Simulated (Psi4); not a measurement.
# UBHLYP/aug-cc-pVTZ run of OH (SMILES [OH])

Aim: the vertical electron affinity of OH at UBHLYP/aug-cc-pVTZ, from 2 runs. 

Program for the calculation: Psi4 1.11.

**What is known from experiment.**

The best established values for the free radical concern the A ²Σ⁺–X ²Π transition. Comb-referenced laser-induced fluorescence on a cold molecular beam puts the v = 0 origin of A at 971954529.2 MHz for ¹⁶OH and at 973940524.8 MHz for ¹⁶OD, the latter with errors of 0.021 and 0.062 MHz [1]. These are origins of an effective Hamiltonian written in N². The stretch is softer in A than in X, so zero-point energy lowers the origin by roughly 280 cm⁻¹ in OH and 200 cm⁻¹ in OD relative to the difference between the potential minima.

For OD, a fit to earlier term values gives 32528.873 cm⁻¹, counted from the lowest X level [2]. This is about 42 cm⁻¹ above the beam value because the zero of energy differs.

The rotational constants of A (v = 0) are 508601.5809 ± 0.0053 MHz for OH and 271124.841 ± 0.013 MHz for OD [1]. For X (v = 0), a global fit from earlier work gives 555661.4693 and 296158.6891 MHz [1], while another set based on earlier data has 18.5504 and 9.8831 cm⁻¹ [2]. The two OH values differ by about 0.016 cm⁻¹, probably through the form of the Hamiltonian. The spin-orbit constant of X in OH, also from earlier data, is −139.0746 cm⁻¹ [2].

Hyperfine constants of A (v = 0) come from fits that join the beam lines to earlier splittings. For the proton, b_F is 772.077 ± 0.026 MHz and c is 161.732 ± 0.068 MHz; for the deuteron they are 118.468 ± 0.020 and 24.863 ± 0.056 MHz, with eQq₀ = 0.277 ± 0.026 MHz [1]. The ratios of H to D, near 6.5, are those expected from the nuclear moments.

The D ²Σ⁻ state was measured by vacuum-ultraviolet Fourier-transform absorption in discharges through water vapour and helium. Counted from the lowest X level, its v = 0 and v = 1 origins are 81798.3457 ± 0.0084 and 84361.745 ± 0.033 cm⁻¹ in OH, and 81904.8700 ± 0.0092 and 83813.5024 ± 0.0059 cm⁻¹ in OD [2]. The vibrational intervals are thus 2563.40 and 1908.63 cm⁻¹. In OD, B is 8.22893 ± 0.00045 cm⁻¹ for v = 0 and 8.0568 ± 0.0059 cm⁻¹ for v = 1 [2].

Matrix values are less direct. The OH stretch lies at 3548.5 cm⁻¹ in irradiated, carbon-doped solid argon at 10 K [4]. A harmonic frequency for the free radical should be roughly 190 cm⁻¹ higher, mostly through anharmonicity, with some 20 cm⁻¹ due to the matrix. In solid neon at 7 K, OH from photolysed trace water shows sharp lines at 308 and 283 nm [3], which match the 0–0 and 1–0 bands of A–X.

The most doubtful value for structural comparison is B = 15.201 ± 0.014 cm⁻¹ for D (v = 0) in OH, a locally perturbed level fitted with higher-order terms [2]. It is about two per cent below what mass scaling from OD gives.

Sources

[1] "Precision spectra of $A\, ^2\Sigma^+,v'=0 \leftarrow X\, ^2\Pi_{3/2},v''=0,J''=3/2$ transitions in $^{16}$OH and $^{16}$OD" (2018, arXiv:1805.10194)
[2] "High-resolution one-photon absorption spectroscopy of the $D\,{}^2\Sigma^- \leftarrow X\,{}^2\Pi$ system of radical OH and OD" (2017, arXiv:1709.02509)
[3] "Can neutral and ionized PAHs be carriers of the UV extinction bump and the diffuse interstellar bands?" (2011, arXiv:1108.2972)
[4] "Laboratory experiments on the low temperature formation of carbonaceous grains in the ISM" (2017, arXiv:1710.08445)

The runs below aren't set against these values.

## (1) Starting point

OH has 2 atoms, charge 0, and is taken as a doublet. SMILES: `[OH]`. The coordinates come from a PBE0-D4/def2-TZVP relaxation.

Bond lengths: O1–H2 0.973 Å.

## (2) Energy and gradient at UBHLYP/aug-cc-pVTZ

File job.inp:

```
memory 2200 MB

molecule mol {
  0 2
  O      0.78589930    -0.25161703     0.40544074
  H     -0.78589930     0.25161703    -0.40544074
  units bohr
  symmetry c1
}

set globals {
  reference uks
  puream true
  e_convergence 1e-09
  d_convergence 1e-08
  scf_type pk
  dft_radial_points 99
  dft_spherical_points 590
  maxiter 100
}

e, wfn = gradient('bhhlyp/aug-cc-pVTZ', return_wfn=True)
oeprop(wfn, 'QUADRUPOLE', 'DIPOLE', 'WIBERG_LOWDIN_INDICES')
```

Started as:

```sh
$ psi4 job.inp job.out -n 1
```

job.out:

```text
[...]
  Running in c1 symmetry.
[...]
  Nuclear repulsion =    4.350574249077812
[...]
  Multiplicity = 2
[...]
  Nalpha       = 5
  Nbeta        = 4
[...]
    Number of basis functions: 69
[...]
   @UKS iter   1:   -75.70018140985785   -5.19498e-01   4.43535e-03 DIIS/ADIIS
[...]
   @UKS iter  10:   -75.73579699143043   -7.90124e-12   3.97849e-09 DIIS
[...]
   @S^2 Observed:                7.534941412E-01
[...]
    Orbital Energies [Eh]
    ---------------------
    Alpha Occupied:
       1A    -19.763414     2A     -1.169479     3A     -0.567924
       4A     -0.518331     5A     -0.439279
    Alpha Virtual:
       6A      0.000269     7A      0.095279     8A      0.114439
       9A      0.119449    10A      0.133087    11A      0.207429
      12A      0.221312    13A      0.224374    14A      0.354471
      15A      0.536131    16A      0.542121    17A      0.551345
      18A      0.629435    19A      0.641134    20A      0.747439
      21A      0.772612    22A      0.779328    23A      0.817177
      24A      0.849604    25A      0.850494    26A      0.879366
[...]
  @UKS Final Energy:   -75.73579699143043
   => Energetics <=
    Nuclear Repulsion Energy =              4.3505742490778117
    One-Electron Energy =                -112.6565484838282032
    Two-Electron Energy =                  37.1612151905666792
    DFT Exchange-Correlation Energy =      -4.5910379472467211
    Empirical Dispersion Energy =           0.0000000000000000
    VV10 Nonlocal Energy =                  0.0000000000000000
    Total Energy =                        -75.7357969914304334
[...]
  -Total Gradient:
     Atom            X                  Y                   Z
    ------   -----------------  -----------------  -----------------
       1        0.000000000000     0.000000000000     0.010335881143
       2        0.000000000000     0.000000000000    -0.010335826462
[...]
 Multipole Moments:
 ------------------------------------------------------------------------------------
     Multipole            Electronic (a.u.)      Nuclear  (a.u.)        Total (a.u.)
 ------------------------------------------------------------------------------------
 L = 1.  Multiply by 2.5417464519 to convert [e a0] to [Debye]
 Dipole X            :          0.0000000            0.0000000            0.0000000
 Dipole Y            :          0.0000000            0.0000000            0.0000000
 Dipole Z            :          0.1871920           -0.8578758           -0.6706838
 Magnitude           :                                                    0.6706838
 L = 2.  Multiply by 1.3450342976 to convert [e a0^2] to [Debye ang]
 Quadrupole XX       :         -4.1823993            0.0000000           -4.1823993
 Quadrupole XY       :          0.2714566            0.0000000            0.2714566
[...]
```

Wall time 5.7 s (1 thread of Intel Xeon 6975P-C (Granite Rapids), shared host); peak memory 0.49 GiB.

## (3) The singlet anion

File job.in:

```
memory 2200 MB

molecule mol {
  -1 1
  O      0.415880    -0.133150     0.214550
  H     -0.415880     0.133150    -0.214550
  symmetry c1
  no_reorient
  no_com
}

set {
  basis                aug-cc-pVTZ
  reference            rks
  puream               true
  e_convergence        1e-09
  d_convergence        1e-08
  scf_type             pk
  dft_radial_points    99
  dft_spherical_points 590
}

E = gradient("bhhlyp")
```

Started as:

```sh
$ psi4 -n 1 job.in job.out
```

job.out:

```text
[...]
  Running in c1 symmetry.
[...]
  Nuclear repulsion =    4.350574239688279
[...]
  Multiplicity = 1
[...]
  Nalpha       = 5
  Nbeta        = 5
[...]
    Number of basis functions: 69
[...]
   @RKS iter   1:   -75.48746282324082   -3.06779e-01   1.23022e-02 DIIS/ADIIS
[...]
   @RKS iter  11:   -75.78311362536891   -1.16529e-12   3.04412e-09 DIIS
[...]
    Orbital Energies [Eh]
    ---------------------
    Doubly Occupied:
       1A    -19.320318     2A     -0.716808     3A     -0.161386
       4A     -0.022222     5A     -0.022222
[...]
  @RKS Final Energy:   -75.78311362536891
   => Energetics <=
    Nuclear Repulsion Energy =              4.3505742396882789
    One-Electron Energy =                -116.3752646310188936
    Two-Electron Energy =                  40.9719522174517081
    DFT Exchange-Correlation Energy =      -4.7303754514900005
    Empirical Dispersion Energy =           0.0000000000000000
    VV10 Nonlocal Energy =                  0.0000000000000000
    Total Energy =                        -75.7831136253689124
[...]
 Multipole Moments:
 ------------------------------------------------------------------------------------
     Multipole            Electronic (a.u.)      Nuclear  (a.u.)        Total (a.u.)
 ------------------------------------------------------------------------------------
 L = 1.  Multiply by 2.5417464519 to convert [e a0] to [Debye]
 Dipole X            :         -6.5924391            5.5012951           -1.0911439
 Dipole Y            :          2.1106648           -1.7613192            0.3493455
 Dipole Z            :         -3.4009998            2.8380852           -0.5629146
 Magnitude           :                                                    1.2765227
[...]
  -Total Gradient:
     Atom            X                  Y                   Z
    ------   -----------------  -----------------  -----------------
       1        0.016634430931    -0.005325753772     0.008581603242
       2       -0.016634379366     0.005325737262    -0.008581576640
[...]
```

Wall time 4.2 s (1 thread of Intel Xeon 6975P-C (Granite Rapids), shared host); peak memory 0.49 GiB.

## (4) Outcome

At UBHLYP/aug-cc-pVTZ:

| quantity | value |
| --- | --- |
| doublet OH: total energy | -75.73580 Eh |
| doublet OH: dipole moment | 1.70 D |
| doublet OH: HOMO energy (highest over α and β) | -11.11 eV |
| doublet OH: LUMO energy (lowest over α and β) | -2.51 eV |
| doublet OH: ⟨S²⟩ | 0.753 |
| doublet OH: largest force on an atom | 0.531 eV/Å |
| singlet anion: total energy | -75.78311 Eh |
| singlet anion: HOMO energy | -0.60 eV |
| singlet anion: LUMO energy | 4.25 eV |
| singlet anion: HOMO–LUMO gap (to an unbound level, set by the basis) | 4.85 eV |
| singlet anion: largest force on an atom | 1.001 eV/Å |
| vertical electron affinity (to the singlet anion) | 1.288 eV |

**Reading.** At fixed nuclei the extra electron is bound by 1.29 eV (124 kJ/mol). The largest force (doublet OH) is 0.53 eV/Å: the shape isn't a stationary point for this species at this level.
